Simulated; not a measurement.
# Al2H3 (doublet): one geometry, many settings

What do other methods and options give for Al2H3 (doublet) at this geometry, and how long do they take?

The runs use an electronic-structure code, Gaussian basis; the settings change from run to run.

24 further runs of the same task are left out: 2 for a known fault of the program, 8 that didn't finish, 14 set aside as unsound or not needed.

**1. The system**

The geometry is a PBE0/def2-TZVP stationary point (not a proven minimum).

5 atoms, charge 0, spin multiplicity 2.

Atoms are counted from 1 here; the program's logs count them from 0.

Bond lengths: Al1–Al2 2.456 Å, Al1–H3 1.587 Å, Al1–H4 1.587 Å, Al2–H5 1.589 Å. Angles: Al2–Al1–H3 117.8°, Al2–Al1–H4 117.8°, H3–Al1–H4 124.5°, Al1–Al2–H5 180.0°.

**2. BCCD(T) on UHF/def2-SVP**

Input file in.yaml:

```yaml
crystal:
  periodic: [false, false, false]
  atoms:
    - {symbol: Al, position_ang: [0.000000, 0.000000, 1.208018]}
    - {symbol: Al, position_ang: [0.000000, 0.000000, -1.247506]}
    - {symbol: H, position_ang: [0.000000, 1.404177, 1.946978]}
    - {symbol: H, position_ang: [0.000000, -1.404176, 1.946978]}
    - {symbol: H, position_ang: [0.000000, 0.000000, -2.836903]}
basis:
  gaussian: {orbitals: def2-SVP}
magnetization: {spin_polarized: true, initial_magnetization: 1}
correlation: {method: bccd_t, electrons: outside_noble_gas}
scf: {lower_state_search: off}
```

On the command line:

```sh
dft run in.yaml --threads 1 --pin off --events-out ev --progress --plain --max-ram 2393MiB
```

The program printed, cut to the lines that bear on the results:

```text
Functional definition: HF
  name "HF"
  cite "Fock, Z. Phys. 61, 126 (1930) doi:10.1007/BF01340294"
  parent pbe
[...]
473 factors; integrals over basis functions are off by at most 1.2e-3 eV
[...]
mean field -13207.29773184 eV, -485.3592394172 hartree, gradient 1.1e-6 eV, S^2 0.763460; 0 other end points of the search recorded, 0 dependent functions left out
10 core orbitals not correlated: weight in the atoms' cores, before any rotation towards them, 1.000 or more for the frozen orbitals, at most 0.000 for the correlated occupied ones
reference -13207.29773184 eV, -485.3592394172 hartree; 5, 4 occupied and 36, 37 virtual orbitals, 473 factors
second order -3.11787107 eV of doubles, -0.00000000 eV of singles
cycle   1  -3.79028972 eV  change   -6.7e-1 eV  update   7.1e-2
[...]
cycle  11  -4.06385754 eV  change    5.4e-7 eV  update   1.0e-5
perturbative correction -0.10381914 eV, -0.0038152831 hartree
Total energy: -13211.46540852 eV, -485.5123987101 hartree
Checks for a lower state left out: stability, starts, cluster_reference, orbital_swaps, neighbouring_geometries, increment
```

Wall time 0.87 s (1 thread of Arm Neoverse V2, shared host).

From the report: ⟨S²⟩ of the determinant 0.763 (pure doublet: 0.75); correlation -4.1677 eV; largest double amplitude 0.05.

**3. BCCD(T) on UHF/cc-pVDZ**

in.yaml, as its differences from that of step 2:

```diff
@@ -9,5 +9,5 @@
 basis:
-  gaussian: {orbitals: def2-SVP}
+  gaussian: {orbitals: cc-pVDZ}
 magnetization: {spin_polarized: true, initial_magnetization: 1}
 correlation: {method: bccd_t, electrons: outside_noble_gas}
-scf: {lower_state_search: off}
+output: {forces: true}
```

Same command.

The program printed, cut to the lines that bear on the results:

```text
Functional definition: HF
  name "HF"
  cite "Fock, Z. Phys. 61, 126 (1930) doi:10.1007/BF01340294"
  parent pbe
[...]
490 factors; integrals over basis functions are off by at most 1.0e-3 eV
[...]
mean field -13211.61728175 eV, -485.5179799484 hartree, gradient 2.5e-6 eV, S^2 0.764031; 8 other end points of the search recorded, 0 dependent functions left out
determinant -13211.61728175 eV, -485.5179799484 hartree, with singles and doubles -13215.79925812 eV, -485.6716647456 hartree
determinant -13210.94840687 eV, -485.4933992502 hartree, with singles and doubles -13215.08052781 eV, -485.6452518936 hartree
determinant -13208.62886804 eV, -485.4081577703 hartree, with singles and doubles -13213.04768740 eV, -485.5705463867 hartree
determinant -13208.51124454 eV, -485.4038351863 hartree, with singles and doubles -13213.02791007 eV, -485.5698195829 hartree
[...]
reference -13211.61728175 eV, -485.5179799484 hartree; 5, 4 occupied and 36, 37 virtual orbitals, 490 factors
second order -3.17583149 eV of doubles, -0.00000000 eV of singles
cycle   1  -4.17954975 eV  change    2.4e-3 eV  update   3.9e-3
[...]
cycle  12  -4.17800275 eV  change   -2.7e-7 eV  update   2.3e-7
perturbative correction -0.10719555 eV, -0.0039393636 hartree
[...]
Total energy: -13215.90248004 eV, -485.6754580812 hartree
Atom 0 at     0.000000     0.000000     1.208018 Å, force     0.000000     0.000000     0.220264 eV/Å
Atom 1 at     0.000000     0.000000    -1.247506 Å, force     0.000000     0.000000    -0.222774 eV/Å
Atom 2 at     0.000000     1.404177     1.946978 Å, force     0.000000     0.033717     0.030900 eV/Å
Atom 3 at     0.000000    -1.404176     1.946978 Å, force     0.000000    -0.033717     0.030900 eV/Å
Atom 4 at     0.000000     0.000000    -2.836903 Å, force    -0.000000    -0.000000    -0.059290 eV/Å
Dipole moment:     0.000000     0.000000    -0.281442 e Å
```

Wall time 4.5 s (1 thread of Arm Neoverse V2, shared host).

From the report: ⟨S²⟩ of the determinant 0.764 (pure doublet: 0.75); correlation -4.2852 eV; largest double amplitude 0.06.

**4. CISD/cc-pVTZ**

in.yaml, as its differences from that of step 3:

```diff
@@ -9,5 +9,4 @@
 basis:
-  gaussian: {orbitals: cc-pVDZ}
-magnetization: {spin_polarized: true, initial_magnetization: 1}
-correlation: {method: bccd_t, electrons: outside_noble_gas}
-output: {forces: true}
+  gaussian: {orbitals: cc-pVTZ}
+magnetization: {spin_polarized: false, initial_magnetization: 1}
+correlation: {active_space: {ras: {orbitals: [4, 1, 95], electrons: 9, max_holes: 2, max_particles: 2}, fixed_orbitals: true}}
```

Same command.

The program printed:

```text
Functional definition: HF
  name "HF"
  cite "Fock, Z. Phys. 61, 126 (1930) doi:10.1007/BF01340294"
  parent pbe
  exchange = exact_x
  correlation = 0
665 factors; integrals over basis functions are off by at most 1.6e-3 eV
mean field evaluation 1: about -13211.0008 eV, gradient 1.1e1 eV
mean field evaluation 2: about -13211.0052 eV, gradient 1.1e1 eV
mean field evaluation 4: about -13212.0501 eV, gradient 1.0e0 eV
mean field evaluation 8: about -13212.0661 eV, gradient 2.8e-3 eV
mean field evaluation 16: about -13211.3625 eV, gradient 1.4e-3 eV
mean field evaluation 32: about -13212.0653 eV, gradient 2.6e-1 eV
mean field -13212.06606370 eV, -485.5344723809 hartree, gradient 8.2e-6 eV, S^2 0.750000; 6 other end points of the search recorded, 0 dependent functions left out
reference -13212.06606370 eV, -485.5344723809 hartree; 15, 14 occupied and 95, 96 virtual orbitals, 665 factors
state -13216.64937526 eV, -485.7029059740 hartree
Total energy: -13216.64937526 eV, -485.7029059740 hartree
```

Run time: 14 s. Hardware: 1 thread of Arm Neoverse V2, shared host; peak memory 0.48 GiB.

From the report: 103,969 determinants.

**5. CCSDT/cc-pVDZ**

in.yaml, as its differences from that of step 4:

```diff
@@ -9,4 +9,5 @@
 basis:
-  gaussian: {orbitals: cc-pVTZ}
+  gaussian: {orbitals: cc-pVDZ}
 magnetization: {spin_polarized: false, initial_magnetization: 1}
-correlation: {active_space: {ras: {orbitals: [4, 1, 95], electrons: 9, max_holes: 2, max_particles: 2}, fixed_orbitals: true}}
+hamiltonian: {xc: {name: r2SCAN}, pseudopotentials: {relativity: none}}
+correlation: {method: ccsdt, electrons: outside_noble_gas}
```

Launched as before.

The program printed, cut to the lines that bear on the results:

```text
Functional definition: r2SCAN
  name "r2SCAN"
  cite "Furness, Kaplan, Ning, Perdew & Sun, J. Phys. Chem. Lett. 11, 8208 (2020) doi:10.1021/acs.jpclett.0c02405"
  cite "Furness, Kaplan, Ning, Perdew & Sun, J. Phys. Chem. Lett. 11, 9248 (2020) doi:10.1021/acs.jpclett.0c03077"
  parent r2scan
[...]
950 factors; integrals over basis functions are off by at most 1.3e-7 eV
[...]
mean field -13238.89877177 eV, -486.5205562145 hartree, gradient 2.3e-6 eV, S^2 0.750000; 6 other end points of the search recorded, 0 dependent functions left out
[...]
10 core orbitals not correlated: weight in the atoms' cores, before any rotation towards them, 1.000 or more for the frozen orbitals, at most 0.000 for the correlated occupied ones
reference -13211.21977031 eV, -485.5033716726 hartree; 5, 4 occupied and 36, 37 virtual orbitals, 950 factors
second order -3.42329984 eV of doubles, -0.21312017 eV of singles
cycle   1  -4.26452789 eV  change   -6.3e-1 eV  update   7.4e-2
[...]
cycle  15  -4.65100847 eV  change    2.0e-7 eV  update   7.3e-7
Total energy: -13215.87077878 eV, -485.6742930812 hartree
```

Run time: 14 s. Hardware: 1 thread of Arm Neoverse V2, shared host.

From the report: correlation -4.6510 eV; T1 0.023; largest double amplitude 0.06. The orbitals are Kohn-Sham ones, so correlation energy and T1 don't compare with those on Hartree-Fock orbitals.

**6. The runs in one table**

Where basis and cores are those of an earlier UCCSDT(Q)/cc-pVDZ run (-13215.9398 eV), and the state is the same kind, the miss against it is given.

```csv
level,correlated,functions,energy (eV),from UCCSDT(Q) (meV),time
BCCD(T) on UHF/def2-SVP,outside noble gas,51,-13211.4654,,0.87 s
BCCD(T) on UHF/cc-pVDZ,outside noble gas,51,-13215.9025,37.3,4.5 s
CISD/cc-pVTZ,outside noble gas,110,-13216.6494,,14 s
CCSDT/cc-pVDZ (on r2SCAN orbitals),outside noble gas,51,-13215.8708,,14 s
```

**7. Summary of results**

```
quantity                            value
    runs                                4
quickest  BCCD(T) on UHF/def2-SVP, 0.87 s
 slowest               CISD/cc-pVTZ, 14 s
```

**Reading.** Total energies in different bases, with other cores or another treatment of relativity can't be set against each other. CISD/cc-pVTZ took 16 times as long as BCCD(T) on UHF/def2-SVP; the jobs differ in more than the method.
